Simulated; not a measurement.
**Mg₂ (triplet): B2PLYP, RPA-PBE over a scan of the distance Mg1–Mg2, aug-cc-pVTZ**

How well do these functionals follow the top wave-function level for Mg₂ (triplet) over a scan of the distance Mg1–Mg2?

Program: an electronic-structure code, Gaussian basis. Level of theory: aug-cc-pVTZ, all electrons in the functionals, frozen cores in the correlation of double hybrids and RPA. These are calculated values, not measurements.

The runs, in order: B2PLYP, RPA-PBE, at 2.231 Å; 2.524 Å; 2.766 Å; 3.002 Å; 3.428 Å; 3.861 Å; 4.424 Å; 5.195 Å; 6.204 Å; 7.429 Å; 9.483 Å.

25 further runs of the same task are left out: 5 for a known fault of the program, 16 that didn't finish, 4 set aside as unsound or not needed.

### 1 What is computed

The geometry derives from a PBE0/def2-TZVP stationary point (not a proven minimum). One bond is set to the value named and the two fragments are kept rigid.

2 atoms, charge 0, spin multiplicity 3.

Atoms are counted from 1 here; the program's logs count them from 0.

Bond lengths: Mg1–Mg2 2.766 Å.

No dispersion term is added.

The geometry shown and the zero of energy belong to the point 2.766 Å. The yardstick, FCI, and other wave-function levels (R restricted, U unrestricted, valence and pair active spaces) come from earlier runs.

### 2 B2PLYP, 2.231 Å

in.yaml reads:

```yaml
crystal:
  periodic: [false, false, false]
  atoms:
    - {symbol: Mg, position_ang: [0.000000, 0.000000, 0.000000]}
    - {symbol: Mg, position_ang: [0.000000, 0.000000, 2.231000]}
basis:
  gaussian: {orbitals: aug-cc-pVTZ}
magnetization: {spin_polarized: true, initial_magnetization: 2}
hamiltonian: {xc: {name: B2PLYP}}
correlation: {electrons: outside_noble_gas}
```

Run with:

```console
$ dft run in.yaml --threads 1 --pin off --events-out ev --progress --plain --max-ram 2393MiB
```

What it wrote:

```text
Functional definition: B2PLYP
  name "B2PLYP"
  cite "Grimme, J. Chem. Phys. 124, 034108 (2006) doi:10.1063/1.2148954"
  cite "Becke, Phys. Rev. A 38, 3098 (1988) doi:10.1103/PhysRevA.38.3098"
  cite "Lee, Yang & Parr, Phys. Rev. B 37, 785 (1988) doi:10.1103/PhysRevB.37.785"
  parameter a = 0.53
  parameter c = 0.27
  exchange = (1 - a)*b88_x + a*exact_x
  correlation = (1 - c)*lyp_c + c*(mp2_os + mp2_ss)
572 factors; integrals over basis functions are off by at most 1.4e-3 eV
mean field evaluation 1: about -10878.5608 eV, gradient 2.6e0 eV
mean field evaluation 2: about -10879.2742 eV, gradient 2.9e0 eV
mean field evaluation 4: about -10879.5107 eV, gradient 4.2e-1 eV
mean field evaluation 8: about -10879.5301 eV, gradient 3.5e-2 eV
mean field evaluation 16: about -10879.5302 eV, gradient 6.6e-5 eV
mean field evaluation 32: about -10879.5242 eV, gradient 2.2e-1 eV
mean field -10879.53021871 eV, -399.8153611273 hartree, gradient 4.1e-6 eV, S^2 2.030361; 4 other end points of the search recorded, 0 dependent functions left out
10 core orbitals not correlated: weight in the atoms' cores, before any rotation towards them, 1.000 or more for the frozen orbitals, at most 0.000 for the correlated occupied ones
reference -10879.53033384 eV, -399.8153653580 hartree; 3, 1 occupied and 87, 89 virtual orbitals, 572 factors
second order -1.64852290 eV of doubles, -0.00000000 eV of singles
Total energy: -10879.97543502 eV, -399.8317225248 hartree
```

Run time: 13 s. Hardware: 1 thread of Arm Neoverse V1, shared host.

From the report: ⟨S²⟩ of the determinant 2.030 (pure triplet: 2.00).

### 3 B2PLYP, 2.524 Å

in.yaml, as its differences from that of step 2:

```diff
@@ -4,3 +4,3 @@
     - {symbol: Mg, position_ang: [0.000000, 0.000000, 0.000000]}
-    - {symbol: Mg, position_ang: [0.000000, 0.000000, 2.231000]}
+    - {symbol: Mg, position_ang: [0.000000, 0.000000, 2.524000]}
 basis:
```

The command is unchanged.

What it wrote, shortened:

```text
Functional definition: B2PLYP
  name "B2PLYP"
  cite "Grimme, J. Chem. Phys. 124, 034108 (2006) doi:10.1063/1.2148954"
  cite "Becke, Phys. Rev. A 38, 3098 (1988) doi:10.1103/PhysRevA.38.3098"
  cite "Lee, Yang & Parr, Phys. Rev. B 37, 785 (1988) doi:10.1103/PhysRevB.37.785"
[...]
574 factors; integrals over basis functions are off by at most 6.5e-4 eV
[...]
mean field -10880.19219105 eV, -399.8396881618 hartree, gradient 7.6e-6 eV, S^2 2.041289; 4 other end points of the search recorded, 0 dependent functions left out
10 core orbitals not correlated: weight in the atoms' cores, before any rotation towards them, 1.000 or more for the frozen orbitals, at most 0.000 for the correlated occupied ones
reference -10880.19231097 eV, -399.8396925689 hartree; 3, 1 occupied and 87, 89 virtual orbitals, 574 factors
second order -1.60298212 eV of doubles, -0.00000000 eV of singles
Total energy: -10880.62511614 eV, -399.8555978656 hartree
```

It took 16 s on 1 thread of Arm Neoverse V1, shared host.

From the report: ⟨S²⟩ of the determinant 2.041 (pure triplet: 2.00).

### 4 B2PLYP, 2.766 Å

in.yaml, as its differences from that of step 3:

```diff
@@ -4,3 +4,3 @@
     - {symbol: Mg, position_ang: [0.000000, 0.000000, 0.000000]}
-    - {symbol: Mg, position_ang: [0.000000, 0.000000, 2.524000]}
+    - {symbol: Mg, position_ang: [0.000000, 0.000000, 2.765800]}
 basis:
```

The command is unchanged.

What it wrote, shortened:

```text
Functional definition: B2PLYP
  name "B2PLYP"
  cite "Grimme, J. Chem. Phys. 124, 034108 (2006) doi:10.1063/1.2148954"
  cite "Becke, Phys. Rev. A 38, 3098 (1988) doi:10.1103/PhysRevA.38.3098"
  cite "Lee, Yang & Parr, Phys. Rev. B 37, 785 (1988) doi:10.1103/PhysRevB.37.785"
[...]
578 factors; integrals over basis functions are off by at most 6.7e-4 eV
[...]
mean field -10880.33453237 eV, -399.8449191090 hartree, gradient 1.9e-6 eV, S^2 2.049339; 6 other end points of the search recorded, 0 dependent functions left out
10 core orbitals not correlated: weight in the atoms' cores, before any rotation towards them, 1.000 or more for the frozen orbitals, at most 0.000 for the correlated occupied ones
reference -10880.33465526 eV, -399.8449236252 hartree; 3, 1 occupied and 87, 89 virtual orbitals, 578 factors
second order -1.45030500 eV of doubles, -0.00000000 eV of singles
Total energy: -10880.72623761 eV, -399.8593140111 hartree
```

Wall time 37 s (1 thread of Arm Neoverse V1, shared host).

From the report: ⟨S²⟩ of the determinant 2.049 (pure triplet: 2.00).

### 5 B2PLYP, 3.002 Å

in.yaml, as its differences from that of step 4:

```diff
@@ -4,3 +4,3 @@
     - {symbol: Mg, position_ang: [0.000000, 0.000000, 0.000000]}
-    - {symbol: Mg, position_ang: [0.000000, 0.000000, 2.765800]}
+    - {symbol: Mg, position_ang: [0.000000, 0.000000, 3.002000]}
 basis:
```

The command is unchanged.

What it wrote, shortened:

```text
Functional definition: B2PLYP
  name "B2PLYP"
  cite "Grimme, J. Chem. Phys. 124, 034108 (2006) doi:10.1063/1.2148954"
  cite "Becke, Phys. Rev. A 38, 3098 (1988) doi:10.1103/PhysRevA.38.3098"
  cite "Lee, Yang & Parr, Phys. Rev. B 37, 785 (1988) doi:10.1103/PhysRevB.37.785"
[...]
576 factors; integrals over basis functions are off by at most 1.1e-3 eV
[...]
mean field -10880.35407508 eV, -399.8456372905 hartree, gradient 2.6e-6 eV, S^2 2.021829; 6 other end points of the search recorded, 0 dependent functions left out
10 core orbitals not correlated: weight in the atoms' cores, before any rotation towards them, 1.000 or more for the frozen orbitals, at most 0.000 for the correlated occupied ones
reference -10880.35420046 eV, -399.8456418979 hartree; 3, 1 occupied and 87, 89 virtual orbitals, 576 factors
second order -1.33126558 eV of doubles, -0.00000000 eV of singles
Total energy: -10880.71364217 eV, -399.8588511370 hartree
```

It took 37 s on 1 thread of Arm Neoverse V1, shared host.

From the report: ⟨S²⟩ of the determinant 2.022 (pure triplet: 2.00).

From 2.766 Å: +0.3 kcal/mol.

### 6 B2PLYP, 3.428 Å

in.yaml, as its differences from that of step 5:

```diff
@@ -4,3 +4,3 @@
     - {symbol: Mg, position_ang: [0.000000, 0.000000, 0.000000]}
-    - {symbol: Mg, position_ang: [0.000000, 0.000000, 3.002000]}
+    - {symbol: Mg, position_ang: [0.000000, 0.000000, 3.428000]}
 basis:
```

Same command.

What it wrote, shortened:

```text
Functional definition: B2PLYP
  name "B2PLYP"
  cite "Grimme, J. Chem. Phys. 124, 034108 (2006) doi:10.1063/1.2148954"
  cite "Becke, Phys. Rev. A 38, 3098 (1988) doi:10.1103/PhysRevA.38.3098"
  cite "Lee, Yang & Parr, Phys. Rev. B 37, 785 (1988) doi:10.1103/PhysRevB.37.785"
[...]
578 factors; integrals over basis functions are off by at most 1.3e-3 eV
[...]
mean field -10880.20585312 eV, -399.8401902339 hartree, gradient 2.5e-9 eV, S^2 2.006385; 6 other end points of the search recorded, 0 dependent functions left out
10 core orbitals not correlated: weight in the atoms' cores, before any rotation towards them, 1.000 or more for the frozen orbitals, at most 0.000 for the correlated occupied ones
reference -10880.20598253 eV, -399.8401949894 hartree; 3, 1 occupied and 87, 89 virtual orbitals, 578 factors
second order -1.36728649 eV of doubles, -0.00000000 eV of singles
Total energy: -10880.57514988 eV, -399.8537616394 hartree
```

Run time: 27 s. Hardware: 1 thread of Arm Neoverse V1, shared host.

From the report: ⟨S²⟩ of the determinant 2.006 (pure triplet: 2.00).

From 2.766 Å: +3.5 kcal/mol.

### 7 B2PLYP, 3.861 Å

in.yaml, as its differences from that of step 6:

```diff
@@ -4,3 +4,3 @@
     - {symbol: Mg, position_ang: [0.000000, 0.000000, 0.000000]}
-    - {symbol: Mg, position_ang: [0.000000, 0.000000, 3.428000]}
+    - {symbol: Mg, position_ang: [0.000000, 0.000000, 3.861000]}
 basis:
```

The command is unchanged.

What it wrote, shortened:

```text
Functional definition: B2PLYP
  name "B2PLYP"
  cite "Grimme, J. Chem. Phys. 124, 034108 (2006) doi:10.1063/1.2148954"
  cite "Becke, Phys. Rev. A 38, 3098 (1988) doi:10.1103/PhysRevA.38.3098"
  cite "Lee, Yang & Parr, Phys. Rev. B 37, 785 (1988) doi:10.1103/PhysRevB.37.785"
[...]
570 factors; integrals over basis functions are off by at most 9.3e-4 eV
[...]
mean field -10879.91368729 eV, -399.8294533375 hartree, gradient 7.2e-6 eV, S^2 2.007139; 6 other end points of the search recorded, 0 dependent functions left out
10 core orbitals not correlated: weight in the atoms' cores, before any rotation towards them, 1.000 or more for the frozen orbitals, at most 0.000 for the correlated occupied ones
reference -10879.91381813 eV, -399.8294581457 hartree; 3, 1 occupied and 87, 89 virtual orbitals, 570 factors
second order -1.45288316 eV of doubles, -0.00000000 eV of singles
Total energy: -10880.30609658 eV, -399.8438741129 hartree
```

It took 19 s on 1 thread of Arm Neoverse V1, shared host.

From the report: ⟨S²⟩ of the determinant 2.007 (pure triplet: 2.00).

From 2.766 Å: +9.7 kcal/mol.

### 8 B2PLYP, 4.424 Å

in.yaml, as its differences from that of step 7:

```diff
@@ -4,3 +4,3 @@
     - {symbol: Mg, position_ang: [0.000000, 0.000000, 0.000000]}
-    - {symbol: Mg, position_ang: [0.000000, 0.000000, 3.861000]}
+    - {symbol: Mg, position_ang: [0.000000, 0.000000, 4.424000]}
 basis:
```

Launched as before.

What it wrote, shortened:

```text
Functional definition: B2PLYP
  name "B2PLYP"
  cite "Grimme, J. Chem. Phys. 124, 034108 (2006) doi:10.1063/1.2148954"
  cite "Becke, Phys. Rev. A 38, 3098 (1988) doi:10.1103/PhysRevA.38.3098"
  cite "Lee, Yang & Parr, Phys. Rev. B 37, 785 (1988) doi:10.1103/PhysRevB.37.785"
[...]
572 factors; integrals over basis functions are off by at most 8.5e-4 eV
[...]
mean field -10879.61490529 eV, -399.8184733015 hartree, gradient 6.9e-9 eV, S^2 2.020480; 8 other end points of the search recorded, 0 dependent functions left out
10 core orbitals not correlated: weight in the atoms' cores, before any rotation towards them, 1.000 or more for the frozen orbitals, at most 0.000 for the correlated occupied ones
reference -10879.61503995 eV, -399.8184782503 hartree; 3, 1 occupied and 87, 89 virtual orbitals, 572 factors
second order -1.16534796 eV of doubles, -0.00000000 eV of singles
Total energy: -10879.92968390 eV, -399.8300412022 hartree
```

Run time: 35 s. Hardware: 1 thread of Arm Neoverse V1, shared host.

From the report: ⟨S²⟩ of the determinant 2.020 (pure triplet: 2.00).

From 2.766 Å: +18.4 kcal/mol.

### 9 B2PLYP, 5.195 Å

in.yaml, as its differences from that of step 8:

```diff
@@ -4,3 +4,3 @@
     - {symbol: Mg, position_ang: [0.000000, 0.000000, 0.000000]}
-    - {symbol: Mg, position_ang: [0.000000, 0.000000, 4.424000]}
+    - {symbol: Mg, position_ang: [0.000000, 0.000000, 5.195000]}
 basis:
```

Launched as before.

What it wrote, shortened:

```text
Functional definition: B2PLYP
  name "B2PLYP"
  cite "Grimme, J. Chem. Phys. 124, 034108 (2006) doi:10.1063/1.2148954"
  cite "Becke, Phys. Rev. A 38, 3098 (1988) doi:10.1103/PhysRevA.38.3098"
  cite "Lee, Yang & Parr, Phys. Rev. B 37, 785 (1988) doi:10.1103/PhysRevB.37.785"
[...]
570 factors; integrals over basis functions are off by at most 1.2e-3 eV
[...]
mean field -10879.51869742 eV, -399.8149377274 hartree, gradient 9.5e-10 eV, S^2 2.004258; 8 other end points of the search recorded, 0 dependent functions left out
10 core orbitals not correlated: weight in the atoms' cores, before any rotation towards them, 1.000 or more for the frozen orbitals, at most 0.000 for the correlated occupied ones
reference -10879.51884073 eV, -399.8149429942 hartree; 3, 1 occupied and 87, 89 virtual orbitals, 570 factors
second order -1.01937390 eV of doubles, -0.00000000 eV of singles
Total energy: -10879.79407169 eV, -399.8250575452 hartree
```

Wall time 53 s (1 thread of Arm Neoverse V1, shared host).

From the report: ⟨S²⟩ of the determinant 2.004 (pure triplet: 2.00).

From 2.766 Å: +21.5 kcal/mol.

### 10 B2PLYP, 6.204 Å

in.yaml, as its differences from that of step 9:

```diff
@@ -4,3 +4,3 @@
     - {symbol: Mg, position_ang: [0.000000, 0.000000, 0.000000]}
-    - {symbol: Mg, position_ang: [0.000000, 0.000000, 5.195000]}
+    - {symbol: Mg, position_ang: [0.000000, 0.000000, 6.204000]}
 basis:
```

Launched as before.

What it wrote, shortened:

```text
Functional definition: B2PLYP
  name "B2PLYP"
  cite "Grimme, J. Chem. Phys. 124, 034108 (2006) doi:10.1063/1.2148954"
  cite "Becke, Phys. Rev. A 38, 3098 (1988) doi:10.1103/PhysRevA.38.3098"
  cite "Lee, Yang & Parr, Phys. Rev. B 37, 785 (1988) doi:10.1103/PhysRevB.37.785"
[...]
566 factors; integrals over basis functions are off by at most 1.5e-3 eV
[...]
mean field -10879.49656810 eV, -399.8141244899 hartree, gradient 7.7e-10 eV, S^2 2.000375; 8 other end points of the search recorded, 0 dependent functions left out
10 core orbitals not correlated: weight in the atoms' cores, before any rotation towards them, 1.000 or more for the frozen orbitals, at most 0.000 for the correlated occupied ones
reference -10879.49672485 eV, -399.8141302505 hartree; 3, 1 occupied and 87, 89 virtual orbitals, 566 factors
second order -0.97664942 eV of doubles, -0.00000000 eV of singles
Total energy: -10879.76042019 eV, -399.8238208756 hartree
```

Run time: 53 s. Hardware: 1 thread of Arm Neoverse V1, shared host.

From the report: ⟨S²⟩ of the determinant 2.000 (pure triplet: 2.00).

From 2.766 Å: +22.3 kcal/mol.

### 11 B2PLYP, 7.429 Å

in.yaml, as its differences from that of step 10:

```diff
@@ -4,3 +4,3 @@
     - {symbol: Mg, position_ang: [0.000000, 0.000000, 0.000000]}
-    - {symbol: Mg, position_ang: [0.000000, 0.000000, 6.204000]}
+    - {symbol: Mg, position_ang: [0.000000, 0.000000, 7.429000]}
 basis:
```

Same command.

What it wrote, shortened:

```text
Functional definition: B2PLYP
  name "B2PLYP"
  cite "Grimme, J. Chem. Phys. 124, 034108 (2006) doi:10.1063/1.2148954"
  cite "Becke, Phys. Rev. A 38, 3098 (1988) doi:10.1103/PhysRevA.38.3098"
  cite "Lee, Yang & Parr, Phys. Rev. B 37, 785 (1988) doi:10.1103/PhysRevB.37.785"
[...]
566 factors; integrals over basis functions are off by at most 1.7e-3 eV
[...]
mean field -10879.49185603 eV, -399.8139513245 hartree, gradient 8.5e-11 eV, S^2 2.000038; 11 other end points of the search recorded, 0 dependent functions left out
10 core orbitals not correlated: weight in the atoms' cores, before any rotation towards them, 1.000 or more for the frozen orbitals, at most 0.000 for the correlated occupied ones
reference -10879.49203107 eV, -399.8139577574 hartree; 3, 1 occupied and 87, 89 virtual orbitals, 566 factors
second order -0.96137985 eV of doubles, -0.00000000 eV of singles
Total energy: -10879.75160363 eV, -399.8234968730 hartree
```

It took 76 s on 1 thread of Arm Neoverse V1, shared host.

From the report: ⟨S²⟩ of the determinant 2.000 (pure triplet: 2.00).

From 2.766 Å: +22.5 kcal/mol.

### 12 B2PLYP, 9.483 Å

in.yaml, as its differences from that of step 11:

```diff
@@ -4,3 +4,3 @@
     - {symbol: Mg, position_ang: [0.000000, 0.000000, 0.000000]}
-    - {symbol: Mg, position_ang: [0.000000, 0.000000, 7.429000]}
+    - {symbol: Mg, position_ang: [0.000000, 0.000000, 9.483000]}
 basis:
```

The command is unchanged.

What it wrote, shortened:

```text
Functional definition: B2PLYP
  name "B2PLYP"
  cite "Grimme, J. Chem. Phys. 124, 034108 (2006) doi:10.1063/1.2148954"
  cite "Becke, Phys. Rev. A 38, 3098 (1988) doi:10.1103/PhysRevA.38.3098"
  cite "Lee, Yang & Parr, Phys. Rev. B 37, 785 (1988) doi:10.1103/PhysRevB.37.785"
[...]
566 factors; integrals over basis functions are off by at most 1.5e-3 eV
[...]
mean field -10879.49168044 eV, -399.8139448717 hartree, gradient 3.7e-8 eV, S^2 2.000012; 16 other end points of the search recorded, 0 dependent functions left out
10 core orbitals not correlated: weight in the atoms' cores, before any rotation towards them, 1.000 or more for the frozen orbitals, at most 0.000 for the correlated occupied ones
reference -10879.49187299 eV, -399.8139519479 hartree; 3, 1 occupied and 87, 89 virtual orbitals, 566 factors
second order -0.95567831 eV of doubles, -0.00000000 eV of singles
Total energy: -10879.74990613 eV, -399.8234344910 hartree
```

Run time: 88 s. Hardware: 1 thread of Arm Neoverse V1, shared host.

From the report: ⟨S²⟩ of the determinant 2.000 (pure triplet: 2.00).

From 2.766 Å: +22.5 kcal/mol.

### 13 RPA-PBE, 2.231 Å

in.yaml reads:

```yaml
crystal:
  periodic: [false, false, false]
  atoms:
    - {symbol: Mg, position_ang: [0.000000, 0.000000, 0.000000]}
    - {symbol: Mg, position_ang: [0.000000, 0.000000, 2.231000]}
basis:
  gaussian: {orbitals: aug-cc-pVTZ}
magnetization: {spin_polarized: true, initial_magnetization: 2}
hamiltonian: {xc: {name: PBE}}
correlation: {method: rpa, electrons: outside_noble_gas}
```

The command is unchanged.

What it wrote, shortened:

```text
Functional definition: PBE
  name "PBE"
  cite "Perdew, Burke & Ernzerhof, Phys. Rev. Lett. 77, 3865 (1996) doi:10.1103/PhysRevLett.77.3865"
  parent pbe
[...]
572 factors; integrals over basis functions are off by at most 1.4e-3 eV
[...]
mean field -10879.69532700 eV, -399.8214287451 hartree, gradient 2.1e-6 eV, S^2 2.010104; 9 other end points of the search recorded, 0 dependent functions left out
10 core orbitals not correlated: weight in the atoms' cores, before any rotation towards them, 1.000 or more for the frozen orbitals, at most 0.000 for the correlated occupied ones
reference -10860.89178567 eV, -399.1304113467 hartree; 3, 1 occupied and 87, 89 virtual orbitals, 572 factors
Total energy: -10864.49794781 eV, -399.2629353606 hartree
```

Run time: 16 s. Hardware: 1 thread of Arm Neoverse V1, shared host.

From the report: ⟨S²⟩ of the determinant 2.010 (pure triplet: 2.00).

### 14 RPA-PBE, 2.524 Å

in.yaml, as its differences from that of step 13:

```diff
@@ -4,3 +4,3 @@
     - {symbol: Mg, position_ang: [0.000000, 0.000000, 0.000000]}
-    - {symbol: Mg, position_ang: [0.000000, 0.000000, 2.231000]}
+    - {symbol: Mg, position_ang: [0.000000, 0.000000, 2.524000]}
 basis:
```

Same command.

What it wrote, shortened:

```text
Functional definition: PBE
  name "PBE"
  cite "Perdew, Burke & Ernzerhof, Phys. Rev. Lett. 77, 3865 (1996) doi:10.1103/PhysRevLett.77.3865"
  parent pbe
[...]
574 factors; integrals over basis functions are off by at most 6.5e-4 eV
[...]
mean field -10880.33698707 eV, -399.8450093175 hartree, gradient 3.1e-6 eV, S^2 2.012688; 9 other end points of the search recorded, 0 dependent functions left out
10 core orbitals not correlated: weight in the atoms' cores, before any rotation towards them, 1.000 or more for the frozen orbitals, at most 0.000 for the correlated occupied ones
reference -10861.61967457 eV, -399.1571607704 hartree; 3, 1 occupied and 87, 89 virtual orbitals, 574 factors
Total energy: -10865.19573219 eV, -399.2885784638 hartree
```

Wall time 15 s (1 thread of Arm Neoverse V1, shared host).

From the report: ⟨S²⟩ of the determinant 2.013 (pure triplet: 2.00).

### 15 RPA-PBE, 2.766 Å

in.yaml, as its differences from that of step 14:

```diff
@@ -4,3 +4,3 @@
     - {symbol: Mg, position_ang: [0.000000, 0.000000, 0.000000]}
-    - {symbol: Mg, position_ang: [0.000000, 0.000000, 2.524000]}
+    - {symbol: Mg, position_ang: [0.000000, 0.000000, 2.765800]}
 basis:
```

The command is unchanged.

What it wrote, shortened:

```text
Functional definition: PBE
  name "PBE"
  cite "Perdew, Burke & Ernzerhof, Phys. Rev. Lett. 77, 3865 (1996) doi:10.1103/PhysRevLett.77.3865"
  parent pbe
[...]
578 factors; integrals over basis functions are off by at most 6.7e-4 eV
[...]
mean field -10880.46032933 eV, -399.8495420621 hartree, gradient 3.8e-6 eV, S^2 2.014971; 9 other end points of the search recorded, 0 dependent functions left out
10 core orbitals not correlated: weight in the atoms' cores, before any rotation towards them, 1.000 or more for the frozen orbitals, at most 0.000 for the correlated occupied ones
reference -10861.78099903 eV, -399.1630893347 hartree; 3, 1 occupied and 87, 89 virtual orbitals, 578 factors
Total energy: -10865.34962009 eV, -399.2942337398 hartree
```

It took 17 s on 1 thread of Arm Neoverse V1, shared host.

From the report: ⟨S²⟩ of the determinant 2.015 (pure triplet: 2.00).

### 16 RPA-PBE, 3.002 Å

in.yaml, as its differences from that of step 15:

```diff
@@ -4,3 +4,3 @@
     - {symbol: Mg, position_ang: [0.000000, 0.000000, 0.000000]}
-    - {symbol: Mg, position_ang: [0.000000, 0.000000, 2.765800]}
+    - {symbol: Mg, position_ang: [0.000000, 0.000000, 3.002000]}
 basis:
```

The command is unchanged.

What it wrote, shortened:

```text
Functional definition: PBE
  name "PBE"
  cite "Perdew, Burke & Ernzerhof, Phys. Rev. Lett. 77, 3865 (1996) doi:10.1103/PhysRevLett.77.3865"
  parent pbe
[...]
576 factors; integrals over basis functions are off by at most 1.1e-3 eV
[...]
mean field -10880.39861284 eV, -399.8472740229 hartree, gradient 3.3e-6 eV, S^2 2.017070; 11 other end points of the search recorded, 0 dependent functions left out
10 core orbitals not correlated: weight in the atoms' cores, before any rotation towards them, 1.000 or more for the frozen orbitals, at most 0.000 for the correlated occupied ones
reference -10861.73192899 eV, -399.1612860440 hartree; 3, 1 occupied and 87, 89 virtual orbitals, 576 factors
Total energy: -10865.31222715 eV, -399.2928595748 hartree
```

Run time: 24 s. Hardware: 1 thread of Arm Neoverse V1, shared host.

From the report: ⟨S²⟩ of the determinant 2.017 (pure triplet: 2.00).

From 2.766 Å: +0.9 kcal/mol.

(Part 1 of 2 ends here.)
